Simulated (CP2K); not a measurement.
# C5H10O (cyclopentanol): a chain of runs

Aim: a geometry optimisation (singlet C5H10O, PM3), then energy and forces (triplet C5H10O, PM3), then a structure relaxation (triplet C5H10O, PM3) of C5H10O. 

The results are computed with CP2K 2026.2.

1 further run of the same task is left out (set aside as unsound or not needed).

**Measured values to compare with.**

From CRC Handbook of Chemistry and Physics, for the gas at 298.15 K: heat of formation -58 kcal/mol.

How close the calculation comes is told below.

## Step 1: The structure to begin with

The species is C5H10O (16 atoms), meant as a singlet with charge 0. SMILES: `OC1CCCC1`. The coordinates come from a GFN2-xTB relaxation. This is one conformer, not always the lowest. The run starts from this shape.

Bond lengths: O1–C2 1.409 Å, C2–C3 1.548 Å, C3–C4 1.533 Å, C4–C5 1.527 Å, C2–C6 1.540 Å, C5–C6 1.526 Å, O1–H7 0.964 Å, C2–H8 1.093 Å, C3–H9 1.091 Å, C3–H10 1.088 Å, C4–H11 1.089 Å, C4–H12 1.091 Å, C5–H13 1.092 Å, C5–H14 1.089 Å, C6–H15 1.090 Å, C6–H16 1.089 Å. Some angles: O1–C2–C3 112.3°, O1–C2–C6 112.3°, C3–C2–C6 105.1°, C2–C3–C4 106.4°, C3–C4–C5 104.2°, C4–C5–C6 102.6°, C2–C6–C5 104.4°, O1–C2–H8 104.0°, C3–C2–H8 111.8°, C6–C2–H8 111.4°.

## Step 2: A geometry optimisation at PM3 (run 1)

The input, molecule.xyz:

```xyz
16

O      0.456620     2.023190     0.783670
C      0.343720     0.629560     0.957640
C      1.269690    -0.159000     0.000160
C      0.359490    -1.073450    -0.826850
C     -1.003590    -0.386740    -0.781740
C     -1.076860     0.115050     0.657880
H      0.189820     2.236640    -0.118070
H      0.613220     0.470260     2.004330
H      1.791740     0.552120    -0.642290
H      2.022810    -0.724060     0.545740
H      0.726830    -1.211550    -1.842850
H      0.286760    -2.054200    -0.354980
H     -1.026550     0.452600    -1.480660
H     -1.821690    -1.059910    -1.032570
H     -1.316290    -0.712590     1.325890
H     -1.815730     0.902070     0.804700
```

The input, job.inp:

```
&GLOBAL
   PROJECT_NAME job
   RUN_TYPE GEO_OPT
   PRINT_LEVEL LOW
&END GLOBAL

&FORCE_EVAL
   METHOD Quickstep
   &DFT
      # Quickstep
      &QS
         METHOD PM3
         EPS_DEFAULT 1.0E-10
         &SE
            &COULOMB
               CUTOFF [angstrom] 50
               RC_RANGE [angstrom] 0
            &END COULOMB
            &EXCHANGE
               CUTOFF [angstrom] 50
               RC_RANGE [angstrom] 0
            &END EXCHANGE
         &END SE
      &END QS
      &POISSON
         PERIODIC NONE
         POISSON_SOLVER ANALYTIC
      &END POISSON
      # SCF settings
      &SCF
         SCF_GUESS ATOMIC
         EPS_SCF 1.0E-07
         MAX_SCF 100
         ADDED_MOS 2
         &DIAGONALIZATION
            ALGORITHM STANDARD
         &END DIAGONALIZATION
         &MIXING
            METHOD DIRECT_P_MIXING
            ALPHA 0.4
         &END MIXING
      &END SCF
      &PRINT
         &MOMENTS
            PERIODIC F
            REFERENCE COM
            MAX_MOMENT 1
         &END MOMENTS
         &MULLIKEN OFF
         &END MULLIKEN
         &HIRSHFELD OFF
         &END HIRSHFELD
      &END PRINT
   &END DFT
   &SUBSYS
      &CELL
         ABC 19.8 20.3 19.8
         PERIODIC NONE
      &END CELL
      &TOPOLOGY
         COORD_FILE_NAME molecule.xyz
         COORD_FILE_FORMAT XYZ
         &CENTER_COORDINATES
         &END CENTER_COORDINATES
      &END TOPOLOGY
   &END SUBSYS
&END FORCE_EVAL

# ionic moves
&MOTION
   &GEO_OPT
      OPTIMIZER BFGS
      MAX_ITER 100
      MAX_FORCE 4.5E-04
      RMS_FORCE 3.0E-04
   &END GEO_OPT
   &PRINT
      &TRAJECTORY
         &EACH
            GEO_OPT 1
         &END EACH
      &END TRAJECTORY
      &FORCES ON
         &EACH
            GEO_OPT 1
         &END EACH
      &END FORCES
      &RESTART OFF
      &END RESTART
      &RESTART_HISTORY OFF
      &END RESTART_HISTORY
   &END PRINT
&END MOTION
```

The run is started by

```
$ OMP_NUM_THREADS=1 cp2k.psmp -i job.inp > job.out 2>&1
```

Standard output:

```text
CP2K| version string:                                       CP2K version 2026.2
[...]
 GLOBAL| Method name                                                        CP2K
[...]
 GLOBAL| Run type                                                        GEO_OPT
[...]
                             - Atoms:                                         16
[...]
                             - Spherical basis functions:                     34
[...]
 Number of electrons:                                                         36
[...]
     1 P_Mix/Diag. 0.40E+00    0.0     0.77466288       -27.6645033766 -2.77E+01
[...]
  *** SCF run converged in    16 steps ***
[...]
 ENERGY| Total FORCE_EVAL ( QS ) energy [hartree]            -38.264687308766327
[...]
 OPT| Step number                                                              0
[...]
 OPT| Total energy [hartree]                                      -38.2646873088
[...]
 OPT| Step number                                                             18
[...]
 OPT| Total energy [hartree]                                      -38.2688252486
[...]
 OPT| Step number                                                             19
[...]
 OPT| Total energy [hartree]                                      -38.2688254365
[...]
 ***                    GEOMETRY OPTIMIZATION COMPLETED                      ***
[...]
     9 DIIS/Diag.  0.38E-07    0.0     0.00000003       -38.2688254365 -2.42E-13
  *** SCF run converged in     9 steps ***
  Core-core repulsion energy [eV]:                           3369.95859777964370
  Core Hamiltonian energy [eV]:                             -1588.90426526902911
  Two-electron integral energy [eV]:                        -5644.80406240497723
  Electronic energy [eV]:                                   -4411.30629647151818
  Total energy [eV]:                                        -1041.34769869187380
  Atomic reference energy [eV]:                              1038.45374371218122
  Heat of formation [kcal/mol]:                               -66.73619252006374
[...]
 SE_DIPOLE| Moment [Debye]          0.47954881       0.99029525       1.11462378
 SE_DIPOLE| Derivative [a.u.]       0.00000000       0.00000000       0.00000000
 ENERGY| Total FORCE_EVAL ( QS ) energy [hartree]            -38.268825436489962
[...]
```

Run time: 0.83 s. Hardware: 1 thread of Arm Neoverse V1, shared host.

Steps, from the record of the run:

| step | energy from the first frame kept (eV) | largest force (eV/Å) |
| --- | --- | --- |
| 1 | 0.0000 | 0.3026 |
| 2 | -0.0111 | 0.1885 |
| 3 | -0.0149 | 0.1054 |
| 4 | -0.0195 | 0.1335 |
| 5 | -0.0312 | 0.2391 |
| 6 | -0.0402 | 0.2525 |
| 7 | -0.0461 | 0.1854 |
| 8 | -0.0494 | 0.1041 |
| 9 | -0.0514 | 0.1068 |
| 10 | -0.0524 | 0.0609 |
| 11 | -0.0528 | 0.0388 |
| 12 | -0.0531 | 0.0375 |
| 13 | -0.0533 | 0.0363 |
| 14 | -0.0535 | 0.0374 |
| 15 | -0.0536 | 0.0153 |
| 16 | -0.0537 | 0.0124 |
| 17 | -0.0537 | 0.0119 |
| 18 | -0.0537 | 0.0077 |
| 19 | -0.0537 | 0.0031 |
| 20 | -0.0537 | 0.0031 |

After the run. Bond lengths: O1–C2 1.406 Å, C2–C3 1.544 Å, C3–C4 1.525 Å, C4–C5 1.524 Å, C2–C6 1.542 Å, C5–C6 1.522 Å, O1–H7 0.950 Å, C2–H8 1.112 Å, C3–H9 1.108 Å, C3–H10 1.105 Å, C4–H11 1.105 Å, C4–H12 1.106 Å, C5–H13 1.107 Å, C5–H14 1.105 Å, C6–H15 1.106 Å, C6–H16 1.106 Å. Some angles: O1–C2–C3 112.9°, O1–C2–C6 113.0°, C3–C2–C6 106.3°, C2–C3–C4 107.4°, C3–C4–C5 106.7°, C4–C5–C6 106.0°, C2–C6–C5 106.5°, O1–C2–H8 101.1°, C3–C2–H8 111.9°, C6–C2–H8 111.8°.

## Step 3: The triplet: energy and forces at PM3 (run 2)

The input, molecule.xyz:

```xyz
16

O     10.322321    12.079775    10.683384
C     10.142912    10.688036    10.778780
C     11.070279     9.895796     9.831286
C     10.182067     9.036921     8.936617
C      8.762963     9.574078     9.081522
C      8.704374    10.243255    10.447715
H     10.103039    12.335157     9.795435
H     10.393693    10.513042    11.847648
H     11.706619    10.573675     9.229430
H     11.775612     9.271032    10.408406
H     10.519139     9.055232     7.884466
H     10.229208     7.975023     9.243599
H      8.537627    10.303248     8.279999
H      8.006244     8.775814     8.979420
H      8.345213     9.533195    11.215551
H      7.989711    11.087229    10.464876
```

The input, run.inp:

```
&GLOBAL
 PROJECT_NAME run
 RUN_TYPE ENERGY_FORCE
 PRINT_LEVEL MEDIUM
&END GLOBAL

&FORCE_EVAL
 METHOD QS
 &DFT
  MULTIPLICITY 3
  LSD T
  &QS
   METHOD PM3
   EPS_DEFAULT 1.0E-10
   &SE
    &COULOMB
     CUTOFF [angstrom] 50
     RC_RANGE [angstrom] 0
    &END COULOMB
    &EXCHANGE
     CUTOFF [angstrom] 50
     RC_RANGE [angstrom] 0
    &END EXCHANGE
   &END SE
  &END QS
  &POISSON
   PERIODIC NONE
   POISSON_SOLVER ANALYTIC
  &END POISSON
  &SCF
   SCF_GUESS ATOMIC
   EPS_SCF 1.0E-07
   MAX_SCF 150
   ADDED_MOS 8
   &DIAGONALIZATION
    ALGORITHM STANDARD
   &END DIAGONALIZATION
   &MIXING
    METHOD DIRECT_P_MIXING
    ALPHA 0.4
   &END MIXING
  &END SCF
  &PRINT
   &MOMENTS
    PERIODIC F
    REFERENCE COM
    MAX_MOMENT 1
   &END MOMENTS
   &MO ON
    ENERGIES T
    OCCUPATION_NUMBERS T
    NDIGITS 6
    &EACH
     QS_SCF 0
    &END EACH
    ADD_LAST NUMERIC
   &END MO
   &HIRSHFELD OFF
   &END HIRSHFELD
  &END PRINT
 &END DFT
 &SUBSYS
  &CELL
   ABC 19.8 20.4 20
   PERIODIC NONE
  &END CELL
  &TOPOLOGY
   COORD_FILE_NAME molecule.xyz
   COORD_FILE_FORMAT XYZ
   &CENTER_COORDINATES
   &END CENTER_COORDINATES
  &END TOPOLOGY
 &END SUBSYS
 &PRINT
  &FORCES ON
  &END FORCES
 &END PRINT
&END FORCE_EVAL
```

The run is started by

```
$ OMP_NUM_THREADS=1 cp2k.psmp run.inp > run.out
```

Standard output:

```text
CP2K| version string:                                       CP2K version 2026.2
 CP2K| Input file name                                                   run.inp

[... 159 lines left out ...]
  Step     Update method      Time    Convergence         Total energy    Change
[... 30 lines left out ...]
  Total energy [eV]:                                        -1032.93340361024184
[... 2 lines left out ...]
  Heat of formation [kcal/mol]:                               127.30207705523907
[... 5 lines left out ...]
 *  \___/     SCF run NOT converged. To continue the calculation regardless,   *
 *    |             please set the keyword IGNORE_CONVERGENCE_FAILURE.         *
[... 5 lines left out ...]
 ===== Routine Calling Stack =====

            4 scf_env_do_scf
            3 qs_energies
            2 qs_forces
            1 CP2K

Program received signal SIGABRT: Process abort signal.

Backtrace for this error:
#0  0x444a9323f957 in ???
#1  0x444ab3af4cac in __pthread_kill_implementation
#2  0x444ab3a9bfb7 in raise
#3  0x444ab3a85d37 in abort
#4  0x444a93912d83 in ???
#5  0x444a93914297 in ???
#6  0x444a947e99ab in ???
#7  0x444a947f3c7b in ???
#8  0x444a9466555b in ???
#9  0x444a934f4d13 in ???
#10  0x444a932ea0cf in ???
#11  0x444a93bc745f in ???
#12  0x444a93bc9d0b in ???
#13  0x444a932e0db3 in ???
#14  0x444a932def13 in ???
#15  0x444ab3a86573 in __libc_start_call_main
#16  0x444ab3a86657 in __libc_start_main_impl
#17  0x444a932df06f in ???
#18  0xffffffffffffffff in ???
```

Wall time 0.72 s (1 thread of Arm Neoverse V1, shared host).

No converged result was reached.

## Step 4: The triplet: a geometry optimisation at PM3 (run 3)

molecule.xyz is that of step 3.

Changes to run.inp since step 3:

```diff
@@ -1,5 +1,5 @@
 &GLOBAL
- PROJECT_NAME run
- RUN_TYPE ENERGY_FORCE
- PRINT_LEVEL MEDIUM
+ PROJECT run
+ RUN_TYPE GEO_OPT
+ PRINT_LEVEL LOW
 &END GLOBAL
@@ -10,3 +10,3 @@
   MULTIPLICITY 3
-  LSD T
+  UKS T
   &QS
@@ -48,11 +48,4 @@
    &END MOMENTS
-   &MO ON
-    ENERGIES T
-    OCCUPATION_NUMBERS T
-    NDIGITS 6
-    &EACH
-     QS_SCF 0
-    &END EACH
-    ADD_LAST NUMERIC
-   &END MO
+   &MULLIKEN OFF
+   &END MULLIKEN
    &HIRSHFELD OFF
@@ -73,6 +66,27 @@
  &END SUBSYS
+&END FORCE_EVAL
+
+&MOTION
+ &GEO_OPT
+  OPTIMIZER BFGS
+  MAX_ITER 100
+  MAX_FORCE 4.5E-04
+  RMS_FORCE 3.0E-04
+ &END GEO_OPT
  &PRINT
+  &TRAJECTORY
+   &EACH
+    GEO_OPT 1
+   &END EACH
+  &END TRAJECTORY
   &FORCES ON
+   &EACH
+    GEO_OPT 1
+   &END EACH
   &END FORCES
+  &RESTART OFF
+  &END RESTART
+  &RESTART_HISTORY OFF
+  &END RESTART_HISTORY
  &END PRINT
-&END FORCE_EVAL
+&END MOTION
```

The run is started by

```
$ OMP_NUM_THREADS=1 cp2k.psmp -i run.inp > run.out 2>&1
```

Standard output:

```text
CP2K| version string:                                       CP2K version 2026.2
 CP2K| Input file name                                                   run.inp

[... 87 lines left out ...]
  Step     Update method      Time    Convergence         Total energy    Change
[... 30 lines left out ...]
  Total energy [eV]:                                        -1032.93340361024184
[... 2 lines left out ...]
  Heat of formation [kcal/mol]:                               127.30207705523907
[... 5 lines left out ...]
 *  \___/     SCF run NOT converged. To continue the calculation regardless,   *
 *    |             please set the keyword IGNORE_CONVERGENCE_FAILURE.         *
[... 5 lines left out ...]
 ===== Routine Calling Stack =====

            7 scf_env_do_scf
            6 qs_energies
            5 qs_forces
            4 cp_eval_at
            3 geoopt_bfgs
            2 cp_geo_opt
            1 CP2K

Program received signal SIGABRT: Process abort signal.

Backtrace for this error:
#0  0x40c8d817f957 in ???
#1  0x40c8f8a34cac in __pthread_kill_implementation
#2  0x40c8f89dbfb7 in raise
#3  0x40c8f89c5d37 in abort
#4  0x40c8d8852d83 in ???
#5  0x40c8d8854297 in ???
#6  0x40c8d97299ab in ???
#7  0x40c8d9733c7b in ???
#8  0x40c8d95a555b in ???
#9  0x40c8d8434d13 in ???
#10  0x40c8d822a0cf in ???
#11  0x40c8d9cff98b in ???
#12  0x40c8da9c14c3 in ???
#13  0x40c8d9cfed83 in ???
#14  0x40c8d8b06f57 in ???
#15  0x40c8d8b09d0b in ???
#16  0x40c8d8220db3 in ???
#17  0x40c8d821ef13 in ???
#18  0x40c8f89c6573 in __libc_start_call_main
#19  0x40c8f89c6657 in __libc_start_main_impl
#20  0x40c8d821f06f in ???
#21  0xffffffffffffffff in ???
```

It took 0.73 s on 1 thread of Arm Neoverse V1, shared host.

The iterations ended before the threshold was met.

## Step 5: Summary of results

```
                           quantity                      value
run 1, PM3: total energy at the end               -38.26883 Eh
          run 1, PM3: dipole moment                     1.57 D
      run 1, PM3: heat of formation             -66.7 kcal/mol
                     triplet, run 2  no result (not converged)
                     triplet, run 3  no result (not converged)
```

In words: The optimisation (run 1, PM3) took 19 steps. The measured heat of formation at 298 K is -58.0 kcal/mol (CRC Handbook of Chemistry and Physics); the method is off by -8.8 kcal/mol. 2 of the 3 runs did not end normally.
